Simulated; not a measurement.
# SiH₃+ (singlet): one geometry, many settings at scale of all distances = 1.757, part 2 of 2

Gaussian basis; the settings change from run to run. The steps go on from the part before.

### Step 9. CCSD(T) on UHF/cc-pVDZ

The input, in.yaml:

```yaml
crystal:
  periodic: [false, false, false]
  atoms:
    - {symbol: Si, position_ang: [0.000000, 0.000000, 0.000000]}
    - {symbol: H, position_ang: [2.586204, 0.024997, -0.000169]}
    - {symbol: H, position_ang: [-1.314750, 2.227214, -0.005104]}
    - {symbol: H, position_ang: [-1.271453, -2.252211, 0.005273]}
basis:
  gaussian: {orbitals: cc-pVDZ, fitting: {mean_field: def2-universal-jkfit}}
total_charge: 1
magnetization: {spin_polarized: true, initial_magnetization: 0}
correlation: {method: ccsd_t, electrons: all}
output: {forces: true}
```

On the command line:

```sh
$ dft run in.yaml --threads 1 --pin off --events-out ev --progress --plain --max-ram 2393MiB
```

Log:

```text
Functional definition: HF
  name "HF"
  cite "Fock, Z. Phys. 61, 126 (1930) doi:10.1007/BF01340294"
  parent pbe
  exchange = exact_x
  correlation = 0
182 factors; integrals over basis functions are off by at most 5.9e-1 eV
mean field evaluation 1: about -7889.7995 eV, gradient 3.5e0 eV
mean field evaluation 2: about -7890.0045 eV, gradient 1.4e0 eV
mean field evaluation 4: about -7890.0410 eV, gradient 1.0e-1 eV
mean field evaluation 8: about -7890.4300 eV, gradient 2.5e0 eV
mean field evaluation 16: about -7893.5779 eV, gradient 2.2e-2 eV
mean field evaluation 32: about -7893.4450 eV, gradient 2.4e0 eV
mean field evaluation 64: about -7892.7580 eV, gradient 1.1e-2 eV
mean field evaluation 96: about -7893.5554 eV, gradient 1.2e0 eV
mean field evaluation 128: about -7890.9400 eV, gradient 9.2e0 eV
mean field evaluation 160: about -7883.9668 eV, gradient 5.5e0 eV
mean field evaluation 192: about -7893.3278 eV, gradient 8.0e-1 eV
mean field evaluation 224: about -7887.1650 eV, gradient 4.9e0 eV
mean field evaluation 256: about -7888.8505 eV, gradient 2.5e-1 eV
mean field evaluation 288: about -7892.2317 eV, gradient 2.1e0 eV
mean field evaluation 320: about -7888.8701 eV, gradient 1.6e0 eV
mean field evaluation 352: about -7893.2860 eV, gradient 9.4e-1 eV
mean field evaluation 384: about -7892.7580 eV, gradient 1.0e-3 eV
mean field evaluation 416: about -7892.4955 eV, gradient 2.4e-1 eV
mean field evaluation 448: about -7893.0177 eV, gradient 3.7e0 eV
mean field evaluation 480: about -7893.3488 eV, gradient 2.2e-4 eV
mean field -7893.57788656 eV, -290.0836368717 hartree, gradient 8.4e-7 eV, S^2 1.747958; 23 other end points of the search recorded, 0 dependent functions left out
determinant -7893.57788656 eV, -290.0836368717 hartree, with singles and doubles -7895.70616976 eV, -290.1618498367 hartree
determinant -7893.34878195 eV, -290.0752174327 hartree, with singles and doubles -7895.05361864 eV, -290.1378690253 hartree
determinant -7892.75797209 eV, -290.0535055707 hartree, with singles and doubles -7894.63844985 eV, -290.1226118537 hartree
determinant -7892.49976748 eV, -290.0440167263 hartree, with singles and doubles -7895.74415539 eV, -290.1632457831 hartree
determinant -7890.72591881 eV, -289.9788289902 hartree, with singles and doubles -7891.03931998 eV, -289.9903462707 hartree
determinant -7890.68491647 eV, -289.9773221818 hartree, with singles and doubles -7896.93572635 eV, -290.2070352079 hartree
determinant -7893.57788656 eV, -290.0836368717 hartree, with singles and doubles -7895.72294674 eV, -290.1624663795 hartree
determinant -7893.34878195 eV, -290.0752174327 hartree, with singles and doubles -7895.05765200 eV, -290.1380172488 hartree
determinant -7892.75797209 eV, -290.0535055707 hartree, with singles and doubles -7894.63945968 eV, -290.1226489643 hartree
determinant -7890.72591881 eV, -289.9788289902 hartree, with singles and doubles -7890.83607514 eV, -289.9828771605 hartree
determinant -7890.68491647 eV, -289.9773221818 hartree, with singles and doubles -7893.44789331 eV, -290.0788597080 hartree
determinant -7893.57788656 eV, -290.0836368717 hartree, with singles and doubles -7895.81367453 eV, -290.1658005644 hartree
determinant -7892.49976748 eV, -290.0440167263 hartree, with singles and doubles -7895.77293045 eV, -290.1643032471 hartree
determinant -7892.49976781 eV, -290.0440167384 hartree, with singles and doubles -7895.74415976 eV, -290.1632459436 hartree
determinant -7892.49976781 eV, -290.0440167384 hartree, with singles and doubles -7895.77293204 eV, -290.1643033054 hartree
determinant -7890.04133881 eV, -289.9536711392 hartree, with singles and doubles -7895.56904607 eV, -290.1568106340 hartree
reference -7893.57788656 eV, -290.0836368717 hartree; 8, 8 occupied and 25, 25 virtual orbitals, 182 factors
second order -1.27477518 eV of doubles, -0.00000000 eV of singles
cycle   1  -2.23578728 eV  change    7.0e-7 eV  update   3.5e-6
cycle   2  -2.23578255 eV  change    4.7e-6 eV  update   3.1e-6
cycle   3  -2.23577648 eV  change    6.1e-6 eV  update   2.2e-6
cycle   4  -2.23577133 eV  change    5.1e-6 eV  update   1.6e-6
cycle   5  -2.23576860 eV  change    2.7e-6 eV  update   1.1e-6
cycle   6  -2.23576741 eV  change    1.2e-6 eV  update   8.6e-7
cycle   7  -2.23576728 eV  change    1.3e-7 eV  update   6.9e-7
cycle   8  -2.23576637 eV  change    9.1e-7 eV  update   5.6e-7
cycle   9  -2.23576654 eV  change   -1.7e-7 eV  update   4.5e-7
cycle  10  -2.23576719 eV  change   -6.5e-7 eV  update   3.9e-7
cycle  11  -2.23576787 eV  change   -6.9e-7 eV  update   3.0e-7
cycle  12  -2.23576855 eV  change   -6.8e-7 eV  update   2.3e-7
cycle  13  -2.23576927 eV  change   -7.2e-7 eV  update   1.8e-7
cycle  14  -2.23576943 eV  change   -1.5e-7 eV  update   1.4e-7
cycle  15  -2.23576955 eV  change   -1.2e-7 eV  update   1.0e-7
perturbative correction -0.14383594 eV, -0.0052858735 hartree
WARN: the results are in doubt because among natural orbitals full CI differs from the method by -0.245 eV
the calculation of the forces begins
Total energy: -7895.95749205 eV, -290.1710857606 hartree
Atom 0 at     0.000000     0.000000     0.000000 Å, force    -0.615405    -0.005948     0.000040 eV/Å
Atom 1 at     2.586204     0.024997    -0.000169 Å, force    -0.738540    -0.007138     0.000048 eV/Å
Atom 2 at    -1.314750     2.227214    -0.005104 Å, force     0.688093    -1.143988     0.002621 eV/Å
Atom 3 at    -1.271453    -2.252211     0.005273 Å, force     0.665852     1.157075    -0.002710 eV/Å
Dipole moment:     0.035258     0.000341    -0.000002 e Å
In doubt: among natural orbitals full CI differs from the method by -0.245 eV
```

It took 7.5 s on 1 thread of Arm Neoverse V2, shared host.

From the report: ⟨S²⟩ of the determinant 1.748 (pure singlet: 0.00); correlation -2.3796 eV; T1 0.059; largest double amplitude 0.21. The determinant is far from a pure spin state, so its energy mixes those of several spin states (harmless only where they are near-degenerate, as at dissociation). The program marks this result as in doubt; its last lines say why.

### Step 10. BCCD(T) on RHF/6-31G*

in.yaml, as its differences from that of step 9:

```diff
@@ -8,6 +8,6 @@
 basis:
-  gaussian: {orbitals: cc-pVDZ, fitting: {mean_field: def2-universal-jkfit}}
+  gaussian: {orbitals: "6-31G*"}
 total_charge: 1
-magnetization: {spin_polarized: true, initial_magnetization: 0}
-correlation: {method: ccsd_t, electrons: all}
+magnetization: {spin_polarized: false}
+correlation: {method: bccd_t, electrons: outside_noble_gas}
 output: {forces: true}
```

Launched as before.

Log:

```text
Functional definition: HF
  name "HF"
  cite "Fock, Z. Phys. 61, 126 (1930) doi:10.1007/BF01340294"
  parent pbe
  exchange = exact_x
  correlation = 0
261 factors; integrals over basis functions are off by at most 2.9e-4 eV
mean field evaluation 1: about -7889.1242 eV, gradient 4.1e0 eV
mean field evaluation 2: about -7889.1234 eV, gradient 4.1e0 eV
mean field evaluation 4: about -7889.3035 eV, gradient 6.5e-1 eV
mean field evaluation 8: about -7889.3094 eV, gradient 3.0e-6 eV
mean field evaluation 16: about -7885.4036 eV, gradient 3.5e0 eV
mean field evaluation 32: about -7884.6685 eV, gradient 6.4e0 eV
mean field -7889.30944270 eV, -289.9267744532 hartree, gradient 9.4e-6 eV, S^2 0.000000; 1 other end points of the search recorded, 0 dependent functions left out; unrestricted orbitals would lower it
mean field evaluation 64: about -7889.4231 eV, gradient 8.1e-1 eV
mean field evaluation 96: about -7892.9609 eV, gradient 8.7e-3 eV
mean field evaluation 128: about -7890.0247 eV, gradient 7.3e0 eV
mean field evaluation 160: about -7892.9616 eV, gradient 2.5e-4 eV
unrestricted determinant -7892.96091705 eV, -290.0609636605 hartree, S^2 1.7542
5 core orbitals not correlated: weight in the atoms' cores, before any rotation towards them, 1.000 or more for the frozen orbitals, at most 0.000 for the correlated occupied ones
reference -7889.30944270 eV, -289.9267744532 hartree; 3, 3 occupied and 17, 17 virtual orbitals, 261 factors
second order -3.38746042 eV of doubles, -0.00000000 eV of singles
cycle   1  -4.37568951 eV  change   -9.9e-1 eV  update   1.7e-1
cycle   2  -5.24987240 eV  change   -8.7e-1 eV  update   9.2e-2
cycle   3  -5.21546199 eV  change    3.4e-2 eV  update   2.9e-2
cycle   4  -5.23813891 eV  change   -2.3e-2 eV  update   1.6e-2
cycle   5  -5.26990343 eV  change   -3.2e-2 eV  update   7.2e-3
cycle   6  -5.26735194 eV  change    2.6e-3 eV  update   2.9e-3
cycle   7  -5.25999083 eV  change    7.4e-3 eV  update   1.4e-3
cycle   8  -5.26272620 eV  change   -2.7e-3 eV  update   6.7e-4
cycle   9  -5.26198441 eV  change    7.4e-4 eV  update   1.6e-4
cycle  10  -5.26197236 eV  change    1.2e-5 eV  update   4.2e-5
cycle  11  -5.26197048 eV  change    1.9e-6 eV  update   1.0e-5
cycle  12  -5.26197542 eV  change   -4.9e-6 eV  update   2.9e-6
perturbative correction -0.54245047 eV, -0.0199346869 hartree
WARN: the results are in doubt because among natural orbitals full CI differs from the method by -0.192 eV
the calculation of the forces begins
Total energy: -7895.11386858 eV, -290.1400831700 hartree
Atom 0 at     0.000000     0.000000     0.000000 Å, force    -0.000002     0.000001    -0.000000 eV/Å
Atom 1 at     2.586204     0.024997    -0.000169 Å, force    -1.137296    -0.010993     0.000074 eV/Å
Atom 2 at    -1.314750     2.227214    -0.005104 Å, force     0.578169    -0.979431     0.002245 eV/Å
Atom 3 at    -1.271453    -2.252211     0.005273 Å, force     0.559128     0.990422    -0.002319 eV/Å
Dipole moment:     0.000001    -0.000001     0.000000 e Å
In doubt: among natural orbitals full CI differs from the method by -0.192 eV
```

It took 0.57 s on 1 thread of Arm Neoverse V2, shared host.

From the report: correlation -5.8044 eV; largest double amplitude 0.31. Mind the lines of doubt at the end of the log.

### Step 11. All runs side by side

Where basis and cores are those of an earlier FCI/cc-pVDZ run (-7896.1657 eV), and the state is the same kind, the miss against it is given. † marks a result that the program doubts.

```tsv
level	correlated	functions	energy (eV)	from FCI (meV)	time
MP2 on UHF/cc-pVDZ	valence	33	-7894.6989	1466.8	0.45 s
MRCISD+Q(2,4)/cc-pVDZ (relativity set) †	valence	33	-7910.9168		1.5 s
CCSD on RHF/6-31G †	all	19	-7894.0715		0.21 s
MP2 on RHF/6-31G*	all	25	-7892.9761		0.12 s
CISD/def2-SVP	outside noble gas	33	-7892.0465		0.51 s
CCSDT(Q)/def2-mTZVP (on r2SCAN orbitals) †	all	31	-7896.8417		7 s
CCSDT(Q)/B on RHF/6-31G †	outside noble gas	19	-7894.6425		0.33 s
CCSD(T) on UHF/cc-pVDZ †	all	33	-7895.9575		7.5 s
BCCD(T) on RHF/6-31G* †	outside noble gas	25	-7895.1139		0.57 s
```

### Step 12. Results

This closing draws on all 2 parts.

| quantity | value |
| --- | --- |
| runs | 9 |
| quickest | MP2 on RHF/6-31G*, 0.12 s |
| slowest | CCSD(T) on UHF/cc-pVDZ †, 7.5 s |

Total energies in different bases, with other cores or another treatment of relativity can't be set against each other. CCSD(T) on UHF/cc-pVDZ † took 63 times as long as MP2 on RHF/6-31G*; the jobs differ in more than the method.
